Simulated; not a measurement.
**C3H2S: geometry at several levels**

Wanted for C3H2S: geometry at several levels.

Program: an electronic-structure code. Level of theory: the levels named in each step. These are calculated values, not measurements.

## 1. Starting point

Bond lengths: C1–C2 1.206 Å, C2–C3 1.393 Å, C3–S4 1.628 Å, C1–H5 1.050 Å, C3–H6 1.087 Å. Angles: C1–C2–C3 177.6°, C2–C1–H5 179.0°, C2–C3–S4 123.4°, C2–C3–H6 116.6°, S4–C3–H6 120.0°.

Coordinates:

```xyz
6

C     2.2880   -0.4306   -0.3036
C     1.1243   -0.5191   -0.0004
C    -0.2288   -0.5700    0.3259
S    -1.2783    0.6270   -0.0169
H     3.3047   -0.3701   -0.5586
H    -0.5733   -1.4665    0.8353
```

## 2. A rough first relaxation, PBE-D4/def2-SVP

Contents of input.yaml:

```yaml
crystal:
  periodic: [false, false, false]
  atoms:
    - { symbol: C, position_ang: [2.28798, -0.43059, -0.30357] }
    - { symbol: C, position_ang: [1.12432, -0.51911, -0.00045] }
    - { symbol: C, position_ang: [-0.22883, -0.56997, 0.32593] }
    - { symbol: S, position_ang: [-1.2783, 0.62696, -0.0169] }
    - { symbol: H, position_ang: [3.30465, -0.37007, -0.55863] }
    - { symbol: H, position_ang: [-0.57326, -1.46647, 0.83525] }
basis:
  gaussian: { orbitals: def2-SVP }
hamiltonian:
  xc: pbe
  dispersion: d4
relax:
  f_tol: 0.03
  max_steps: 200
```

The run is started by

```console
dft run input.yaml --threads 2 --pin off --max-ram 5120MiB --backend cpu --events-out ev --progress --plain --runs-dir out
```

After this run come: Relaxation, HF/STO-3G; Relaxation, HF/6-31G*; Relaxation, LDA/def2-SVP; Relaxation, PBE-D4/def2-SVP; Relaxation, PBE0-D4/def2-TZVPP; Relaxation, MP2/def2-TZVPP.

Before running it: what results should come out? Wanted: C1–C2 at MP2/def2-TZVPP; C2–C3 at MP2/def2-TZVPP; C3–S4 at MP2/def2-TZVPP.

**Answer**, as computed:

| quantity | value |
| --- | --- |
| C1–C2 at MP2/def2-TZVPP | 1.219 Å |
| C2–C3 at MP2/def2-TZVPP | 1.419 Å |
| C3–S4 at MP2/def2-TZVPP | 1.624 Å |

The C–C distance spreads over 0.055 Å, from HF/STO-3G (shortest) to PBE-D4/def2-SVP. The geometry at MP2/def2-TZVPP gives a rotational constant C of 2891.5 MHz for the commonest isotopes; measured is 2894.27 MHz (quoted in “The sulphur saga in TMC-1: Discovery of HCSCN and HCSCCH”, 2021, arxiv:2105.12996), a miss of -0.1 %. Ground-state constants hold zero-point motion. The misses by level: HF/STO-3G +1.0 % (6 s); HF/6-31G* +0.4 % (12 s); LDA/def2-SVP -0.2 % (10 s); PBE-D4/def2-SVP -1.7 % (9.8 s); PBE0-D4/def2-TZVPP +0.9 % (50 s); MP2/def2-TZVPP -0.1 % (80 s).

**Sources of the measured values.**

From “The sulphur saga in TMC-1: Discovery of HCSCN and HCSCCH”, 2021, arxiv:2105.12996, for the gas of C3H2S: rotational constant 2894.27 ± 0.000028 MHz.

Cost: 7 timed runs behind this (inputs of 6 atoms) needed 4.6 to 41 s of wall time each (median 6.6 s), on 2 threads of AMD EPYC 7R43 (Zen 3). For example: PBE-D4/def2-SVP relaxation, 5.2 s; LDA/def2-SVP relaxation, 5.8 s; PBE0-D4/def2-TZVPP relaxation, 26 s; MP2/def2-TZVPP relaxation, 41 s. Each time covers all that its run computed. The hosts were shared, and the program was a development build.
